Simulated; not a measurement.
# B₂H+ (quintet): wave-function methods side by side, cc-pVDZ, part 2 of 2

Gaussian basis; cc-pVDZ, core rule «outside noble gas», up to 2 orbitals frozen. Earlier steps stand in the parts before.

## Step 10: CCSDTQ on ROHF

in.yaml reads:

```yaml
crystal:
  periodic: [false, false, false]
  atoms:
    - {symbol: B, position_ang: [0.000000, 0.000000, 0.114060]}
    - {symbol: B, position_ang: [0.000000, 0.000000, -1.406367]}
    - {symbol: H, position_ang: [0.000000, 0.000000, 1.292307]}
basis:
  gaussian: {orbitals: cc-pVDZ}
total_charge: 1
magnetization: {spin_polarized: false, initial_magnetization: 4}
correlation: {method: ccsdtq, electrons: outside_noble_gas}
```

On the command line:

```sh
$ dft run in.yaml --threads 2 --pin off --events-out ev --progress --plain --max-ram 24576MiB --backend cuda --devices 0, --max-vram 18GiB
```

Standard output:

```text
Functional definition: HF
  name "HF"
  cite "Fock, Z. Phys. 61, 126 (1930) doi:10.1007/BF01340294"
  parent pbe
  exchange = exact_x
  correlation = 0
564 factors; integrals over basis functions are off by at most 1.3e-7 eV
mean field evaluation 1: about -1340.5798 eV, gradient 1.0e1 eV
mean field evaluation 2: about -1340.5846 eV, gradient 1.0e1 eV
mean field evaluation 4: about -1341.4733 eV, gradient 1.7e0 eV
mean field evaluation 8: about -1341.4970 eV, gradient 1.4e-1 eV
mean field evaluation 16: about -1341.9333 eV, gradient 6.6e-3 eV
mean field evaluation 32: about -1341.4941 eV, gradient 1.5e-2 eV
mean field evaluation 64: about -1339.9403 eV, gradient 1.1e1 eV
mean field evaluation 96: about -1339.6195 eV, gradient 1.5e1 eV
mean field -1341.93347576 eV, -49.3151456391 hartree, gradient 7.4e-7 eV, S^2 6.000000; 5 other end points of the search recorded, 0 dependent functions left out
mean field evaluation 128: about -1341.5284 eV, gradient 5.7e-2 eV
determinant -1341.93347576 eV, -49.3151456391 hartree, with singles and doubles -1344.50895479 eV, -49.4097927477 hartree
determinant -1341.50469926 eV, -49.2993883931 hartree, with singles and doubles -1344.45533114 eV, -49.4078221149 hartree
determinant -1341.49410078 eV, -49.2989989062 hartree, with singles and doubles -1344.53134298 eV, -49.4106154983 hartree
determinant -1341.93347576 eV, -49.3151456391 hartree, with singles and doubles -1344.57385654 eV, -49.4121778430 hartree
determinant -1341.50469926 eV, -49.2993883931 hartree, with singles and doubles -1344.52601787 eV, -49.4104198042 hartree
determinant -1341.49410078 eV, -49.2989989062 hartree, with singles and doubles -1344.55642245 eV, -49.4115371521 hartree
2 core orbitals not correlated: weight in the atoms' cores, before any rotation towards them, 1.000 or more for the frozen orbitals, at most 0.000 for the correlated occupied ones
reference -1341.49410078 eV, -49.2989989062 hartree; 5, 1 occupied and 26, 30 virtual orbitals, 564 factors
second order -2.32430858 eV of doubles, -0.03231267 eV of singles
cycle   1  -2.77958881 eV  change   -4.2e-1 eV  update   7.3e-2
cycle   2  -3.12984352 eV  change   -3.5e-1 eV  update   4.3e-2
cycle   3  -3.18022773 eV  change   -5.0e-2 eV  update   2.6e-2
cycle   4  -3.22867412 eV  change   -4.8e-2 eV  update   1.9e-2
cycle   5  -3.24829996 eV  change   -2.0e-2 eV  update   1.0e-2
cycle   6  -3.23791888 eV  change    1.0e-2 eV  update   5.5e-3
cycle   7  -3.24045401 eV  change   -2.5e-3 eV  update   2.4e-3
cycle   8  -3.24297210 eV  change   -2.5e-3 eV  update   9.2e-4
cycle   9  -3.24226104 eV  change    7.1e-4 eV  update   4.1e-4
cycle  10  -3.24236181 eV  change   -1.0e-4 eV  update   1.5e-4
cycle  11  -3.24229228 eV  change    7.0e-5 eV  update   7.2e-5
cycle  12  -3.24228970 eV  change    2.6e-6 eV  update   3.3e-5
cycle  13  -3.24229657 eV  change   -6.9e-6 eV  update   1.3e-5
cycle  14  -3.24229530 eV  change    1.3e-6 eV  update   4.7e-6
cycle  15  -3.24229585 eV  change   -5.5e-7 eV  update   2.1e-6
cycle  16  -3.24229688 eV  change   -1.0e-6 eV  update   6.4e-7
cycle  17  -3.24229738 eV  change   -5.0e-7 eV  update   2.5e-7
Total energy: -1344.73639815 eV, -49.4181511370 hartree
```

Wall time 15 s (1 × H100 (card shared with other runs) with 2 threads of AMD EPYC 7R13, shared host); peak host memory 0.85 GiB.

From the report: correlation -3.2423 eV; T1 0.067; largest double amplitude 0.12.

## Step 11: CCSDTQ on UHF

Edit in.yaml of step 10 so:

```diff
@@ -9,3 +9,3 @@
 total_charge: 1
-magnetization: {spin_polarized: false, initial_magnetization: 4}
+magnetization: {spin_polarized: true, initial_magnetization: 4}
 correlation: {method: ccsdtq, electrons: outside_noble_gas}
```

The command is unchanged.

Standard output:

```text
Functional definition: HF
  name "HF"
  cite "Fock, Z. Phys. 61, 126 (1930) doi:10.1007/BF01340294"
  parent pbe
  exchange = exact_x
  correlation = 0
564 factors; integrals over basis functions are off by at most 1.3e-7 eV
mean field evaluation 1: about -1340.5037 eV, gradient 1.0e1 eV
mean field evaluation 2: about -1340.5088 eV, gradient 1.0e1 eV
mean field evaluation 4: about -1341.5163 eV, gradient 1.1e0 eV
mean field evaluation 8: about -1341.5379 eV, gradient 1.8e-1 eV
mean field evaluation 16: about -1341.9424 eV, gradient 3.5e-6 eV
mean field evaluation 32: about -1341.5272 eV, gradient 4.1e-2 eV
mean field evaluation 64: about -1341.5367 eV, gradient 2.2e-1 eV
mean field evaluation 96: about -1341.5277 eV, gradient 1.2e-2 eV
mean field evaluation 128: about -1340.3694 eV, gradient 4.6e0 eV
mean field evaluation 160: about -1341.5289 eV, gradient 8.8e-2 eV
mean field evaluation 192: about -1341.5276 eV, gradient 1.2e-2 eV
mean field evaluation 224: about -1341.5276 eV, gradient 1.4e-2 eV
mean field evaluation 256: about -1341.0547 eV, gradient 4.0e0 eV
mean field -1341.94240186 eV, -49.3154736671 hartree, gradient 7.3e-6 eV, S^2 6.001168; 1 other end points of the search recorded, 0 dependent functions left out
2 core orbitals not correlated: weight in the atoms' cores, before any rotation towards them, 1.000 or more for the frozen orbitals, at most 0.000 for the correlated occupied ones
reference -1341.94240186 eV, -49.3154736671 hartree; 5, 1 occupied and 26, 30 virtual orbitals, 564 factors
second order -1.77493615 eV of doubles, -0.00000000 eV of singles
cycle   1  -2.18722575 eV  change   -4.1e-1 eV  update   6.9e-2
cycle   2  -2.48668959 eV  change   -3.0e-1 eV  update   4.5e-2
cycle   3  -2.54079876 eV  change   -5.4e-2 eV  update   3.6e-2
cycle   4  -2.72872139 eV  change   -1.9e-1 eV  update   3.1e-2
cycle   5  -2.77949420 eV  change   -5.1e-2 eV  update   1.5e-2
cycle   6  -2.79163376 eV  change   -1.2e-2 eV  update   5.3e-3
cycle   7  -2.79285696 eV  change   -1.2e-3 eV  update   2.3e-3
cycle   8  -2.79308635 eV  change   -2.3e-4 eV  update   1.0e-3
cycle   9  -2.79352892 eV  change   -4.4e-4 eV  update   5.5e-4
cycle  10  -2.79381239 eV  change   -2.8e-4 eV  update   2.7e-4
cycle  11  -2.79397982 eV  change   -1.7e-4 eV  update   1.2e-4
cycle  12  -2.79408353 eV  change   -1.0e-4 eV  update   4.3e-5
cycle  13  -2.79408122 eV  change    2.3e-6 eV  update   1.9e-5
cycle  14  -2.79407067 eV  change    1.1e-5 eV  update   8.0e-6
cycle  15  -2.79405901 eV  change    1.2e-5 eV  update   3.7e-6
cycle  16  -2.79405522 eV  change    3.8e-6 eV  update   1.6e-6
cycle  17  -2.79405301 eV  change    2.2e-6 eV  update   9.3e-7
cycle  18  -2.79405121 eV  change    1.8e-6 eV  update   4.7e-7
cycle  19  -2.79405054 eV  change    6.7e-7 eV  update   2.1e-7
cycle  20  -2.79405045 eV  change    8.8e-8 eV  update   9.6e-8
Total energy: -1344.73645231 eV, -49.4181531274 hartree
```

Run time: 16 s. Hardware: 1 × H100 (card shared with other runs) with 2 threads of AMD EPYC 7R13, shared host; peak host memory 0.8 GiB.

From the report: ⟨S²⟩ of the determinant 6.001 (pure quintet: 6.00); correlation -2.7941 eV; T1 0.115; largest double amplitude 0.13.

## Step 12: CASSCF and MRCISD+Q, 6 electrons in 9 orbitals

Edit in.yaml of step 11 so:

```diff
@@ -9,3 +9,3 @@
 total_charge: 1
-magnetization: {spin_polarized: true, initial_magnetization: 4}
-correlation: {method: ccsdtq, electrons: outside_noble_gas}
+magnetization: {spin_polarized: false, initial_magnetization: 4}
+correlation: {method: fic_mrcisd_q, electrons: outside_noble_gas, active_space: {window: {electrons: 6, orbitals: 9}, shells: [{species: B, l: s, shell: 2}, {species: B, l: p, shell: 2}, {species: H, l: s, shell: 1}]}}
```

On the command line:

```sh
$ dft run in.yaml --threads 1 --pin off --events-out ev --progress --plain --max-ram 4096MiB --backend cpu
```

Standard output:

```text
Functional definition: HF
  name "HF"
  cite "Fock, Z. Phys. 61, 126 (1930) doi:10.1007/BF01340294"
  parent pbe
  exchange = exact_x
  correlation = 0
564 factors; integrals over basis functions are off by at most 1.3e-7 eV
mean field evaluation 1: about -1340.5798 eV, gradient 1.0e1 eV
mean field evaluation 2: about -1340.5846 eV, gradient 1.0e1 eV
mean field evaluation 4: about -1341.4732 eV, gradient 1.7e0 eV
mean field evaluation 8: about -1341.4970 eV, gradient 1.4e-1 eV
mean field evaluation 16: about -1341.9333 eV, gradient 6.6e-3 eV
mean field evaluation 32: about -1341.5038 eV, gradient 1.9e-1 eV
mean field -1341.93347576 eV, -49.3151456391 hartree, gradient 7.4e-7 eV, S^2 6.000000; 2 other end points of the search recorded, 0 dependent functions left out
reference -1341.93347576 eV, -49.3151456391 hartree; 7, 3 occupied and 26, 30 virtual orbitals, 564 factors
state -1343.40769233 eV, -49.3693220987 hartree
contracted CI cycle   1: correlation 0.00000000 eV, 0.0000000000 hartree, residual 8.06e0 eV
contracted CI cycle   2: correlation -1.25581166 eV, -0.0461502274 hartree, residual 1.58e0 eV
contracted CI cycle   3: correlation -1.29492209 eV, -0.0475875091 hartree, residual 3.01e-1 eV
contracted CI cycle   4: correlation -1.29636450 eV, -0.0476405168 hartree, residual 6.10e-2 eV
contracted CI cycle   5: correlation -1.29642184 eV, -0.0476426237 hartree, residual 1.35e-2 eV
contracted CI cycle   6: correlation -1.29642446 eV, -0.0476427201 hartree, residual 2.67e-3 eV
contracted CI cycle   7: correlation -1.29642456 eV, -0.0476427239 hartree, residual 5.56e-4 eV
state -1343.40769233 eV, -49.3693220987 hartree; corrected -1344.74284966 eV, -49.4183882254 hartree
Total energy: -1344.74284966 eV, -49.4183882254 hartree
Checks for a lower state left out: starts, orbital_swaps
```

Wall time 2.2 s (1 thread of AMD EPYC 7R13, shared host); peak memory 0.35 GiB.

From the report: 320 determinants; active occupations 1.93, 1.03, 0.99, 0.97, 0.97, 0.03, 0.03, 0.03, 0.01.

## Step 13: CASSCF and MRCISD+Q(relaxed), 6 electrons in 9 orbitals

in.yaml reads:

```yaml
crystal:
  periodic: [false, false, false]
  atoms:
    - {symbol: B, position_ang: [0.000000, 0.000000, 0.114060]}
    - {symbol: B, position_ang: [0.000000, 0.000000, -1.406367]}
    - {symbol: H, position_ang: [0.000000, 0.000000, 1.292307]}
basis:
  gaussian: {orbitals: cc-pVDZ}
total_charge: 1
magnetization: {spin_polarized: false, initial_magnetization: 4}
correlation: {method: fic_mrcisd_q_relaxed, electrons: outside_noble_gas, active_space: {window: {electrons: 6, orbitals: 9}, shells: [{species: B, l: s, shell: 2}, {species: B, l: p, shell: 2}, {species: H, l: s, shell: 1}]}}
```

The command is unchanged.

Standard output:

```text
Functional definition: HF
  name "HF"
  cite "Fock, Z. Phys. 61, 126 (1930) doi:10.1007/BF01340294"
  parent pbe
  exchange = exact_x
  correlation = 0
564 factors; integrals over basis functions are off by at most 1.3e-7 eV
mean field evaluation 1: about -1340.5798 eV, gradient 1.0e1 eV
mean field evaluation 2: about -1340.5846 eV, gradient 1.0e1 eV
mean field evaluation 4: about -1341.4732 eV, gradient 1.7e0 eV
mean field evaluation 8: about -1341.4970 eV, gradient 1.4e-1 eV
mean field evaluation 16: about -1341.9333 eV, gradient 6.6e-3 eV
mean field evaluation 32: about -1341.5038 eV, gradient 1.9e-1 eV
mean field -1341.93347576 eV, -49.3151456391 hartree, gradient 7.4e-7 eV, S^2 6.000000; 2 other end points of the search recorded, 0 dependent functions left out
reference -1341.93347576 eV, -49.3151456391 hartree; 7, 3 occupied and 26, 30 virtual orbitals, 564 factors
state -1343.40769233 eV, -49.3693220987 hartree
contracted CI cycle   1: correlation 0.00000000 eV, 0.0000000000 hartree, residual 8.06e0 eV
contracted CI cycle   2: correlation -1.25581166 eV, -0.0461502274 hartree, residual 1.69e0 eV
contracted CI cycle   3: correlation -1.30039530 eV, -0.0477886458 hartree, residual 5.66e-1 eV
contracted CI cycle   4: correlation -1.30579676 eV, -0.0479871457 hartree, residual 2.37e-1 eV
contracted CI cycle   5: correlation -1.30674033 eV, -0.0480218215 hartree, residual 9.19e-2 eV
contracted CI cycle   6: correlation -1.30688272 eV, -0.0480270541 hartree, residual 3.62e-2 eV
contracted CI cycle   7: correlation -1.30691017 eV, -0.0480280630 hartree, residual 1.74e-2 eV
contracted CI cycle   8: correlation -1.30691634 eV, -0.0480282897 hartree, residual 8.17e-3 eV
contracted CI cycle   9: correlation -1.30691799 eV, -0.0480283503 hartree, residual 4.67e-3 eV
contracted CI cycle  10: correlation -1.30691850 eV, -0.0480283690 hartree, residual 2.71e-3 eV
contracted CI cycle  11: correlation -1.30691866 eV, -0.0480283750 hartree, residual 1.49e-3 eV
contracted CI cycle  12: correlation -1.30691872 eV, -0.0480283769 hartree, residual 9.07e-4 eV
state -1343.40769233 eV, -49.3693220987 hartree; corrected -1344.75436518 eV, -49.4188114132 hartree
Total energy: -1344.75436518 eV, -49.4188114132 hartree
Checks for a lower state left out: starts, orbital_swaps
```

Wall time 3 s (1 thread of AMD EPYC 7R13, shared host); peak memory 0.35 GiB.

From the report: 320 determinants; active occupations 1.93, 1.03, 0.99, 0.97, 0.97, 0.03, 0.03, 0.03, 0.01.

## Step 14: CASSCF and NEVPT2, 6 electrons in 9 orbitals

in.yaml reads:

```yaml
crystal:
  periodic: [false, false, false]
  atoms:
    - {symbol: B, position_ang: [0.000000, 0.000000, 0.114060]}
    - {symbol: B, position_ang: [0.000000, 0.000000, -1.406367]}
    - {symbol: H, position_ang: [0.000000, 0.000000, 1.292307]}
basis:
  gaussian: {orbitals: cc-pVDZ}
total_charge: 1
magnetization: {spin_polarized: false, initial_magnetization: 4}
correlation: {method: sc_nevpt2, electrons: outside_noble_gas, active_space: {window: {electrons: 6, orbitals: 9}, shells: [{species: B, l: s, shell: 2}, {species: B, l: p, shell: 2}, {species: H, l: s, shell: 1}]}}
```

The command is unchanged.

Standard output:

```text
Functional definition: HF
  name "HF"
  cite "Fock, Z. Phys. 61, 126 (1930) doi:10.1007/BF01340294"
  parent pbe
  exchange = exact_x
  correlation = 0
564 factors; integrals over basis functions are off by at most 1.3e-7 eV
mean field evaluation 1: about -1340.5798 eV, gradient 1.0e1 eV
mean field evaluation 2: about -1340.5846 eV, gradient 1.0e1 eV
mean field evaluation 4: about -1341.4732 eV, gradient 1.7e0 eV
mean field evaluation 8: about -1341.4970 eV, gradient 1.4e-1 eV
mean field evaluation 16: about -1341.9333 eV, gradient 6.6e-3 eV
mean field evaluation 32: about -1341.5038 eV, gradient 1.9e-1 eV
mean field -1341.93347576 eV, -49.3151456391 hartree, gradient 7.4e-7 eV, S^2 6.000000; 2 other end points of the search recorded, 0 dependent functions left out
reference -1341.93347576 eV, -49.3151456391 hartree; 7, 3 occupied and 26, 30 virtual orbitals, 564 factors
state -1343.40769233 eV, -49.3693220987 hartree
state -1343.40769233 eV, -49.3693220987 hartree; corrected -1344.40748150 eV, -49.4060636732 hartree
Total energy: -1344.40748150 eV, -49.4060636732 hartree
Checks for a lower state left out: starts, orbital_swaps
```

Wall time 1.1 s (1 thread of AMD EPYC 7R13, shared host).

From the report: 320 determinants; active occupations 1.93, 1.03, 0.99, 0.97, 0.97, 0.03, 0.03, 0.03, 0.01.

## Step 15: Full CI

in.yaml reads:

```yaml
crystal:
  periodic: [false, false, false]
  atoms:
    - {symbol: B, position_ang: [0.000000, 0.000000, 0.114060]}
    - {symbol: B, position_ang: [0.000000, 0.000000, -1.406367]}
    - {symbol: H, position_ang: [0.000000, 0.000000, 1.292307]}
basis:
  gaussian: {orbitals: cc-pVDZ}
total_charge: 1
magnetization: {spin_polarized: false, initial_magnetization: 4}
correlation: {method: fci, electrons: outside_noble_gas}
```

The command is unchanged.

Standard output:

```text
Functional definition: HF
  name "HF"
  cite "Fock, Z. Phys. 61, 126 (1930) doi:10.1007/BF01340294"
  parent pbe
  exchange = exact_x
  correlation = 0
564 factors; integrals over basis functions are off by at most 1.3e-7 eV
mean field evaluation 1: about -1340.5798 eV, gradient 1.0e1 eV
mean field evaluation 2: about -1340.5846 eV, gradient 1.0e1 eV
mean field evaluation 4: about -1341.4732 eV, gradient 1.7e0 eV
mean field evaluation 8: about -1341.4970 eV, gradient 1.4e-1 eV
mean field evaluation 16: about -1341.9333 eV, gradient 6.6e-3 eV
mean field evaluation 32: about -1341.5038 eV, gradient 1.9e-1 eV
mean field -1341.93347576 eV, -49.3151456391 hartree, gradient 7.4e-7 eV, S^2 6.000000; 2 other end points of the search recorded, 0 dependent functions left out
determinant -1341.93347576 eV, -49.3151456391 hartree, with singles and doubles -1344.50539338 eV, -49.4096618683 hartree
determinant -1341.50469926 eV, -49.2993883931 hartree, with singles and doubles -1344.45485217 eV, -49.4078045131 hartree
determinant -1341.93347576 eV, -49.3151456391 hartree, with singles and doubles -1344.57376112 eV, -49.4121743363 hartree
determinant -1341.50469926 eV, -49.2993883931 hartree, with singles and doubles -1344.52568127 eV, -49.4104074344 hartree
2 core orbitals not correlated: weight in the atoms' cores, before any rotation towards them, 1.000 or more for the frozen orbitals, at most 0.000 for the correlated occupied ones
reference -1341.93347576 eV, -49.3151456391 hartree; 5, 1 occupied and 26, 30 virtual orbitals, 564 factors
state -1344.73594422 eV, -49.4181344555 hartree
Total energy: -1344.73594422 eV, -49.4181344555 hartree
```

Run time: 76 s. Hardware: 1 thread of AMD EPYC 7R13, shared host; peak memory 0.37 GiB.

From the report: 1,322,328 determinants, symmetry A2.

## Step 16: How many determinants matter

Natural occupations of the FCI state about the gap (report; correlated orbitals 1 to 10): 1.914, 1.025, 0.986, 0.964, 0.964, 0.038, 0.038, 0.024, 0.008, 0.006. The count of effectively unpaired electrons, Σ n²(2 − n)², is 4.03; a single determinant of this spin has 4.

## Step 17: Misses and costs

The yardstick is full CI for this spin, exact in this basis with these frozen cores. Rows without a time come out of other runs: HF, MP2 and CCSD of CCSD(T), CCSDT of CCSDT(Q), CASSCF and MRCISD of the multireference runs.

Differences are taken before rounding.

| method | energy from the lowest RHF (meV) | from FCI (meV) | time |
| --- | --- | --- | --- |
| UHF | -8.9 | +2793.6 |  |
| RMP2 | -1917.2 | +885.2 |  |
| UMP2 | -1783.9 | +1018.6 |  |
| CISD | -2627.4 | +175.1 | 0.78 s |
| RCCSD | -2623.0 | +179.5 |  |
| UCCSD | -2644.4 | +158.1 |  |
| RCCSD(T) | -2760.3 | +42.2 | 0.9 s |
| UCCSD(T) | -2751.8 | +50.7 | 0.94 s |
| BCCD(T) | -2757.5 | +45.0 | 1.1 s |
| RCCSDT | -2791.5 | +11.0 |  |
| UCCSDT | -2795.5 | +7.0 |  |
| CISDTQ | -2801.4 | +1.1 | 25 s (GPU) |
| RCCSDT(Q) | -2800.7 | +1.8 | 3.2 s |
| UCCSDT(Q) | -2802.2 | +0.3 | 3.1 s |
| RCCSDTQ | -2802.9 | -0.5 | 15 s (GPU) |
| UCCSDTQ | -2803.0 | -0.5 | 16 s (GPU) |
| CASSCF valence | -1474.2 | +1328.3 |  |
| NEVPT2 valence | -2474.0 | +328.5 | 1.1 s |
| MRCISD valence | -2770.7 | +31.8 |  |
| MRCISD+Q valence | -2809.4 | -6.9 | 2.2 s |
| MRCISD+Q(relaxed) valence | -2820.9 | -18.4 | 3 s |
| FCI | -2802.5 | 0 | 76 s |

Some runs used a GPU and others CPU threads alone; cost is compared among the CPU runs only.

Among the levels timed on like hardware and quicker than the yardstick, those that no quicker one beats, quickest first: CISD (0.78 s, +175.1 meV); RCCSD(T) (0.9 s, +42.2 meV); MRCISD+Q valence (2.2 s, -6.9 meV); UCCSDT(Q) (3.1 s, +0.3 meV).

Left out of the table: RHF (another determinant or state than the rows shown).

## Step 18: Results

This closing draws on all 2 parts.

| quantity | value |
| --- | --- |
| FCI below the RHF energy | -2.8025 eV |
| RMP2 from FCI | +885.2 meV |
| UMP2 from FCI | +1018.6 meV |
| RCCSD from FCI | +179.5 meV |
| RCCSD(T) from FCI | +42.2 meV |
| UCCSD(T) from FCI | +50.7 meV |
| RCCSDT(Q) from FCI | +1.8 meV |
| UCCSDT(Q) from FCI | +0.3 meV |
| NEVPT2 valence from FCI | +328.5 meV |
| MRCISD+Q valence from FCI | -6.9 meV |
| MRCISD+Q(relaxed) valence from FCI | -18.4 meV |
| levels within 1 kcal/mol (43 meV) | RCCSD(T), RCCSDT, UCCSDT, CISDTQ, RCCSDT(Q), UCCSDT(Q), RCCSDTQ, UCCSDTQ, MRCISD valence, MRCISD+Q valence, MRCISD+Q(relaxed) valence |
| T1 diagnostic | 0.064 |
| effectively unpaired electrons | 4.03 |

In words: RCCSD(T) lands +42.2 meV from the yardstick (1.5 % of the correlation energy). MRCISD+Q valence, MRCISD+Q(relaxed) valence fall below full CI: the +Q correction isn't variational, and the cores differ from full CI's. The occupations are near whole numbers, but T1 = 0.064 shows that the orbitals relax strongly. Of the multireference levels listed MRCISD+Q valence comes nearest in total energy (-6.9 meV), which doesn't show that its space is the better one. These misses are within one basis, not against nature; the frozen cores of restricted and unrestricted runs differ, which can shift their rows.

For cost: UCCSDT(Q) gets within 0.3 meV in 3.1 s, where FCI took 76 s; the quickest level in the cost chart, CISD, takes 0.78 s and misses by 175.1 meV.
